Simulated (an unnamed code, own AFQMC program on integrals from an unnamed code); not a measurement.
# CH3Si (doublet): quantum Monte Carlo beside coupled cluster, cc-pVDZ, part 2 of 3

The steps go on from the part before.

**12. PBE (unrestricted)**

in.yaml

```yaml
crystal:
  periodic: [false, false, false]
  atoms:
    - {symbol: Si, position_ang: [-0.002716, 0.000000, 0.492711]}
    - {symbol: C, position_ang: [0.023717, -0.000001, -1.396758]}
    - {symbol: H, position_ang: [0.630455, -1.216386, 1.069825]}
    - {symbol: H, position_ang: [0.630650, 1.216284, 1.069826]}
    - {symbol: H, position_ang: [-1.468051, 0.000117, 0.775218]}
basis:
  gaussian: {orbitals: def2-TZVP}
magnetization: {spin_polarized: true, initial_magnetization: 1}
hamiltonian: {xc: {name: PBE}}
output: {orbitals: {seedname: orbitals}}
```

On the command line:

```bash
$ dft run in.yaml --threads 1 --pin off --events-out ev --progress --plain --max-ram 8192MiB --backend cpu
```

The log of the run, shortened:

```text
Functional definition: PBE
  name "PBE"
  cite "Perdew, Burke & Ernzerhof, Phys. Rev. Lett. 77, 3865 (1996) doi:10.1103/PhysRevLett.77.3865"
  parent pbe
[...]
564 factors; their error is unknown
[...]
mean field -8952.17025979 eV, -328.9861890482 hartree, gradient 7.3e-6 eV, S^2 1.200133; 9 other end points of the search recorded, 0 dependent functions left out
reference -8952.17029674 eV, -328.9861904061 hartree; 12, 11 occupied and 74, 75 virtual orbitals, 564 factors
Total energy: -8952.17029674 eV, -328.9861904061 hartree
```

Wall time 8.5 s (1 thread of AMD EPYC 7R13 (Zen 3), shared host).

From the report: ⟨S²⟩ of the determinant 1.200 (pure doublet: 0.75).

**13. r2SCAN (unrestricted)**

Changes to in.yaml since step 12:

```diff
@@ -11,3 +11,2 @@
 magnetization: {spin_polarized: true, initial_magnetization: 1}
-hamiltonian: {xc: {name: PBE}}
-output: {orbitals: {seedname: orbitals}}
+hamiltonian: {xc: {name: r2SCAN}}
```

Same command.

The log of the run, shortened:

```text
Functional definition: r2SCAN
  name "r2SCAN"
  cite "Furness, Kaplan, Ning, Perdew & Sun, J. Phys. Chem. Lett. 11, 8208 (2020) doi:10.1021/acs.jpclett.0c02405"
  cite "Furness, Kaplan, Ning, Perdew & Sun, J. Phys. Chem. Lett. 11, 9248 (2020) doi:10.1021/acs.jpclett.0c03077"
  parent r2scan
[...]
564 factors; their error is unknown
[...]
mean field -8956.59071938 eV, -329.1486379419 hartree, gradient 8.4e-6 eV, S^2 1.372290; 2 other end points of the search recorded, 0 dependent functions left out
reference -8956.59073228 eV, -329.1486384161 hartree; 12, 11 occupied and 74, 75 virtual orbitals, 564 factors
Total energy: -8956.59073228 eV, -329.1486384161 hartree
```

Wall time 12 s (1 thread of AMD EPYC 7R13 (Zen 3), shared host).

From the report: ⟨S²⟩ of the determinant 1.372 (pure doublet: 0.75). The determinant of r2SCAN (⟨S²⟩ 1.37) is far from a pure spin state, so its energy mixes those of several spin states; that is harmless only where they are near-degenerate.

**14. PBE0 (unrestricted)**

Changes to in.yaml since step 13:

```diff
@@ -11,2 +11,3 @@
 magnetization: {spin_polarized: true, initial_magnetization: 1}
-hamiltonian: {xc: {name: r2SCAN}}
+hamiltonian: {xc: {name: PBE0}}
+output: {orbitals: {seedname: orbitals}}
```

The command is unchanged.

The log of the run, shortened:

```text
Functional definition: PBE0
  name "PBE0"
  cite "Adamo & Barone, J. Chem. Phys. 110, 6158 (1999) doi:10.1063/1.478522"
  cite "Perdew, Burke & Ernzerhof, Phys. Rev. Lett. 77, 3865 (1996) doi:10.1103/PhysRevLett.77.3865"
  parent pbe
[...]
580 factors; their error is unknown
[...]
mean field -8953.17970126 eV, -329.0232853380 hartree, gradient 7.8e-6 eV, S^2 1.258383; 2 other end points of the search recorded, 0 dependent functions left out
reference -8953.17972904 eV, -329.0232863592 hartree; 12, 11 occupied and 74, 75 virtual orbitals, 580 factors
Total energy: -8953.17972904 eV, -329.0232863592 hartree
```

It took 7 s on 1 thread of AMD EPYC 7R13 (Zen 3), shared host.

From the report: ⟨S²⟩ of the determinant 1.258 (pure doublet: 0.75). The determinant of PBE0 (⟨S²⟩ 1.26) is far from a pure spin state, so its energy mixes those of several spin states; that is harmless only where they are near-degenerate.

**15. B3LYP (unrestricted)**

Changes to in.yaml since step 14:

```diff
@@ -11,3 +11,2 @@
 magnetization: {spin_polarized: true, initial_magnetization: 1}
-hamiltonian: {xc: {name: PBE0}}
-output: {orbitals: {seedname: orbitals}}
+hamiltonian: {xc: {name: B3LYP}}
```

The command is unchanged.

The log of the run, shortened:

```text
Functional definition: B3LYP
  name "B3LYP"
  cite "Stephens, Devlin, Chabalowski & Frisch, J. Phys. Chem. 98, 11623 (1994) doi:10.1021/j100096a001"
  cite "Becke, Phys. Rev. A 38, 3098 (1988) doi:10.1103/PhysRevA.38.3098"
  cite "Lee, Yang & Parr, Phys. Rev. B 37, 785 (1988) doi:10.1103/PhysRevB.37.785"
  cite "Vosko, Wilk & Nusair, Can. J. Phys. 58, 1200 (1980) doi:10.1139/p80-159"
[...]
573 factors; their error is unknown
[...]
mean field -8958.73982739 eV, -329.2276162046 hartree, gradient 8.0e-6 eV, S^2 1.141858; 4 other end points of the search recorded, 0 dependent functions left out
reference -8958.74005762 eV, -329.2276246654 hartree; 12, 11 occupied and 74, 75 virtual orbitals, 573 factors
Total energy: -8958.74005762 eV, -329.2276246654 hartree
```

Wall time 7 s (1 thread of AMD EPYC 7R13 (Zen 3), shared host).

From the report: ⟨S²⟩ of the determinant 1.142 (pure doublet: 0.75).

**16. wB97M-V (unrestricted)**

Changes to in.yaml since step 15:

```diff
@@ -11,2 +11,3 @@
 magnetization: {spin_polarized: true, initial_magnetization: 1}
-hamiltonian: {xc: {name: B3LYP}}
+hamiltonian: {xc: {name: wB97M-V}}
+output: {orbitals: {seedname: orbitals}}
```

Launched as before.

The log of the run, shortened:

```text
Functional definition: wB97M-V
  name "wB97M-V"
  cite "Mardirossian & Head-Gordon, J. Chem. Phys. 144, 214110 (2016) doi:10.1063/1.4952647"
  cite "Becke, J. Chem. Phys. 107, 8554 (1997) doi:10.1063/1.475007"
  cite "Vydrov & Van Voorhis, J. Chem. Phys. 133, 244103 (2010) doi:10.1063/1.3521275"
  # Of w^i u^j: cxij and so on, Table III.
[...]
  gx(w, u) = 1 - cx + cx01*u + cx10*w
[...]
      + integral(e_c_pw_mod_opposite_spin*gos(b97_w_opposite, b97_u_opposite)) + vv10(b, c)
564 factors; their error is unknown
154 factors; integrals over basis functions are off by at most 1.6e-5 eV
[...]
mean field -8956.62690970 eV, -329.1499679117 hartree, gradient 4.7e-6 eV, S^2 0.754727; 3 other end points of the search recorded, 0 dependent functions left out
reference -8956.62695200 eV, -329.1499694663 hartree; 12, 11 occupied and 74, 75 virtual orbitals, 564 factors
Total energy: -8956.62695200 eV, -329.1499694663 hartree
```

Wall time 14 s (1 thread of AMD EPYC 7R13 (Zen 3), shared host).

From the report: ⟨S²⟩ of the determinant 0.755 (pure doublet: 0.75).

**17. B2PLYP (unrestricted)**

Changes to in.yaml since step 16:

```diff
@@ -11,3 +11,3 @@
 magnetization: {spin_polarized: true, initial_magnetization: 1}
-hamiltonian: {xc: {name: wB97M-V}}
-output: {orbitals: {seedname: orbitals}}
+hamiltonian: {xc: {name: B2PLYP}}
+correlation: {electrons: outside_noble_gas}
```

Same command.

The log of the run, shortened:

```text
Functional definition: B2PLYP
  name "B2PLYP"
  cite "Grimme, J. Chem. Phys. 124, 034108 (2006) doi:10.1063/1.2148954"
  cite "Becke, Phys. Rev. A 38, 3098 (1988) doi:10.1103/PhysRevA.38.3098"
  cite "Lee, Yang & Parr, Phys. Rev. B 37, 785 (1988) doi:10.1103/PhysRevB.37.785"
[...]
562 factors; integrals over basis functions are off by at most 1.2e-3 eV
[...]
mean field -8951.66498865 eV, -328.9676206763 hartree, gradient 5.5e-6 eV, S^2 1.267367; 3 other end points of the search recorded, 0 dependent functions left out
6 core orbitals not correlated: weight in the atoms' cores, before any rotation towards them, 1.000 or more for the frozen orbitals, at most 0.000 for the correlated occupied ones
reference -8951.66513459 eV, -328.9676260396 hartree; 6, 5 occupied and 74, 75 virtual orbitals, 562 factors
second order -6.81041555 eV of doubles, -0.00000000 eV of singles
Total energy: -8953.50394679 eV, -329.0352011415 hartree
```

Wall time 8 s (1 thread of AMD EPYC 7R13 (Zen 3), shared host).

From the report: ⟨S²⟩ of the determinant 1.267 (pure doublet: 0.75). The determinant of B2PLYP (⟨S²⟩ 1.27) is far from a pure spin state, so its energy mixes those of several spin states; that is harmless only where they are near-degenerate.

**18. Phaseless AFQMC, CISD trial on UHF**

It reads the integrals that the CCSD(T) run on this determinant wrote.

On the command line:

```bash
$ afqmc ham --method phaseless --trial cisd --walkers 4000 --populations 20 --least-time 60 --time-step 0.005 --steps-per-block 50 --equilibration-blocks 28 --max-blocks 4000 --target-error 0.0002 --factor-cut 1e-05 --start spin_pure --seed 2741 --release-times 0.24,0.51,0.99,1.62,2.4 --release-step 0.03 --release-every 3 --taylor-order 6
```

The log of the run:

```text
orbitals 41  electrons 6 5  factors 308 of 444
reference energy -328.37424850 Eh
CCSD correlation -0.21234193 Eh in 25 cycles, weight of the determinant in the CISD state 0.8436
energy of the start -328.566977 Eh
 block  time / (1/Eh)  mean weight  energy / Eh
     1     0.250  0.9999  -328.572726
     2     0.500  1.0001  -328.578375
     3     0.750  1.0003  -328.582281
     4     1.000  0.9999  -328.585764
     5     1.250  1.0001  -328.587687
     6     1.500  1.0000  -328.589069
     7     1.750  1.0000  -328.590189
     8     2.000  1.0001  -328.590833
     9     2.250  0.9999  -328.591263
    10     2.500  0.9999  -328.591483
    11     2.750  1.0001  -328.592084
    12     3.000  1.0002  -328.592072
    13     3.250  1.0000  -328.592370
    14     3.500  0.9997  -328.592567
    15     3.750  1.0001  -328.593015
    16     4.000  1.0000  -328.592738
    17     4.250  1.0000  -328.592361
    18     4.500  0.9996  -328.591962
    19     4.750  1.0000  -328.592960
    20     5.000  1.0001  -328.593264
    21     5.250  0.9998  -328.593120
    22     5.500  0.9999  -328.593126
    23     5.750  1.0001  -328.593530
    24     6.000  0.9998  -328.593405
    25     6.250  1.0000  -328.593468
    26     6.500  0.9997  -328.593834
    27     6.750  1.0000  -328.593400
    28     7.000  1.0000  -328.592960
    29     7.250  1.0001  -328.592885
    30     7.500  0.9998  -328.592247
    31     7.750  1.0002  -328.592600
    32     8.000  1.0000  -328.592392
    33     8.250  1.0001  -328.592221
    34     8.500  0.9997  -328.593407
    35     8.750  1.0000  -328.593199
    36     9.000  1.0001  -328.592722
    37     9.250  0.9998  -328.592518
    38     9.500  1.0003  -328.592898
    39     9.750  0.9998  -328.592247
    40    10.000  1.0001  -328.593013
    41    10.250  1.0000  -328.592760
    42    10.500  1.0000  -328.593494
    43    10.750  0.9999  -328.592736
    44    11.000  1.0002  -328.593315
    45    11.250  1.0001  -328.593481
    46    11.500  0.9999  -328.593430
    47    11.750  1.0002  -328.592567
    48    12.000  1.0003  -328.592137
    49    12.250  1.0002  -328.592919
    50    12.500  0.9999  -328.592710
    51    12.750  0.9998  -328.593008
    52    13.000  1.0000  -328.592844
    53    13.250  0.9999  -328.593290
    54    13.500  1.0003  -328.592670
    55    13.750  0.9999  -328.592461
    56    14.000  1.0000  -328.593172
    57    14.250  0.9999  -328.593576
    58    14.500  1.0005  -328.593067
    59    14.750  0.9998  -328.593379
    60    15.000  1.0001  -328.593314
    61    15.250  1.0001  -328.592817
    62    15.500  0.9997  -328.592871
    63    15.750  0.9997  -328.593262
    64    16.000  1.0001  -328.594085
    65    16.250  0.9998  -328.593433
    66    16.500  1.0002  -328.593532
    67    16.750  1.0001  -328.593521
    68    17.000  0.9999  -328.592964
    69    17.250  0.9998  -328.593901
    70    17.500  1.0001  -328.593232
    71    17.750  1.0001  -328.593530
    72    18.000  1.0002  -328.593485
    73    18.250  1.0001  -328.593443
    74    18.500  1.0002  -328.593435
    75    18.750  0.9998  -328.593186
    76    19.000  1.0000  -328.592330
    77    19.250  0.9996  -328.592902
    78    19.500  0.9998  -328.592460
error from the spread of 20 populations
released: time / (1/Eh)  energy / Eh  error  mean overlap
  0.24  -328.593074  0.000169  0.9983
  0.51  -328.593316  0.000151  0.9961
  0.99  -328.593491  0.000130  0.9963
  1.62  -328.593651  0.000178  0.9950
  2.40  -328.593739  0.000295  0.9823
energy -328.593021 +/- 0.000169 Eh
```

Energy -8941.4716 ± 0.0046 eV. Caveats: constraint bias not in the error.

**19. Phaseless AFQMC, single-determinant trial on UHF**

It reads the integrals that the CCSD(T) run on this determinant wrote.

On the command line:

```bash
$ afqmc ham --method phaseless --trial hf --walkers 4000 --populations 20 --least-time 40 --time-step 0.005 --steps-per-block 20 --equilibration-blocks 112 --max-blocks 4000 --target-error 0.001 --factor-cut 1e-05 --start spin_pure --seed 6479 --taylor-order 6
```

The log of the run:

```text
orbitals 41  electrons 6 5  factors 308 of 444
reference energy -328.37424850 Eh
CCSD correlation -0.21234193 Eh in 25 cycles, weight of the determinant in the CISD state 0.8436
energy of the start -328.375836 Eh
 block  time / (1/Eh)  mean weight  energy / Eh
     1     0.100  1.0005  -328.416030
     2     0.200  1.0009  -328.448149
     3     0.300  1.0012  -328.473536
     4     0.400  1.0009  -328.493350
     5     0.500  1.0012  -328.508904
     6     0.600  1.0009  -328.522673
     7     0.700  1.0008  -328.533883
     8     0.800  1.0007  -328.542717
     9     0.900  1.0008  -328.549508
    10     1.000  1.0007  -328.556097
    13     1.300  1.0002  -328.567856
    17     1.700  1.0000  -328.578818
    21     2.100  1.0000  -328.583386
    25     2.500  1.0000  -328.585733
    29     2.900  0.9998  -328.588987
    33     3.300  1.0001  -328.589906
    37     3.700  1.0002  -328.591639
    41     4.100  1.0002  -328.591282
    45     4.500  1.0002  -328.589712
    49     4.900  0.9999  -328.590532
    53     5.300  1.0000  -328.593143
    57     5.700  1.0000  -328.594838
    61     6.100  0.9998  -328.589785
    65     6.500  0.9997  -328.591302
    69     6.900  1.0000  -328.591672
    73     7.300  1.0001  -328.591274
    77     7.700  1.0002  -328.591521
    81     8.100  1.0000  -328.589461
    85     8.500  1.0000  -328.590611
    89     8.900  0.9999  -328.591896
    93     9.300  0.9998  -328.591034
    97     9.700  0.9999  -328.587881
   101    10.100  1.0000  -328.589121
   105    10.500  1.0002  -328.587114
   109    10.900  0.9999  -328.587701
   113    11.300  0.9997  -328.589824
   117    11.700  1.0004  -328.593740
   121    12.100  1.0001  -328.595672
   125    12.500  1.0001  -328.589678
   129    12.900  1.0000  -328.590297
   133    13.300  1.0003  -328.587179
   137    13.700  1.0004  -328.592758
   141    14.100  0.9999  -328.594105
   145    14.500  0.9993  -328.588329
   149    14.900  1.0002  -328.587699
   153    15.300  1.0000  -328.584729
   157    15.700  1.0003  -328.586690
   161    16.100  1.0000  -328.586517
   165    16.500  1.0000  -328.587368
   169    16.900  0.9999  -328.588124
   173    17.300  1.0000  -328.589442
   177    17.700  0.9999  -328.590099
   181    18.100  0.9998  -328.590102
   185    18.500  1.0000  -328.588943
   189    18.900  0.9999  -328.586528
error from the spread of 20 populations
energy -328.589489 +/- 0.000812 Eh
```

Energy -8941.3755 ± 0.0221 eV. Caveats: constraint bias not in the error.

**20. CCSD(T) on ROHF**

Changes to in.yaml since step 17:

```diff
@@ -9,5 +9,4 @@
 basis:
-  gaussian: {orbitals: def2-TZVP}
-magnetization: {spin_polarized: true, initial_magnetization: 1}
-hamiltonian: {xc: {name: B2PLYP}}
-correlation: {electrons: outside_noble_gas}
+  gaussian: {orbitals: cc-pVDZ}
+magnetization: {spin_polarized: false, initial_magnetization: 1}
+correlation: {method: ccsd_t, electrons: outside_noble_gas, hamiltonian_folder: ham}
```

On the command line:

```bash
$ dft run in.yaml --threads 1 --pin off --events-out ev --progress --plain --max-ram 24576MiB --backend cuda --devices 0, --max-vram 18GiB
```

The log of the run, shortened:

```text
Functional definition: HF
  name "HF"
  cite "Fock, Z. Phys. 61, 126 (1930) doi:10.1007/BF01340294"
  parent pbe
[...]
444 factors; integrals over basis functions are off by at most 1.1e-3 eV
[...]
mean field -8935.09500838 eV, -328.3586851332 hartree, gradient 2.1e-6 eV, S^2 0.750000; 8 other end points of the search recorded, 0 dependent functions left out
[...]
6 core orbitals not correlated: weight in the atoms' cores, before any rotation towards them, 1.000 or more for the frozen orbitals, at most 0.000 for the correlated occupied ones
reference -8935.09500838 eV, -328.3586851332 hartree; 6, 5 occupied and 35, 36 virtual orbitals, 444 factors
second order -4.82198088 eV of doubles, -0.06407991 eV of singles
cycle   1  -6.19181548 eV  change   -4.9e-7 eV  update   2.9e-6
perturbative correction -0.15523925 eV, -0.0057049374 hartree
Total energy: -8941.44206312 eV, -328.5919350925 hartree
```

Run time: 7.5 s. Hardware: 1 × NVIDIA H100 80GB HBM3 with 1 thread of AMD EPYC 7R13 (Zen 3), shared host.

From the report: correlation -6.3471 eV; T1 0.021; largest double amplitude 0.09.

This run also writes the integrals to the folder ham.

(Part 2 of 3 ends here.)
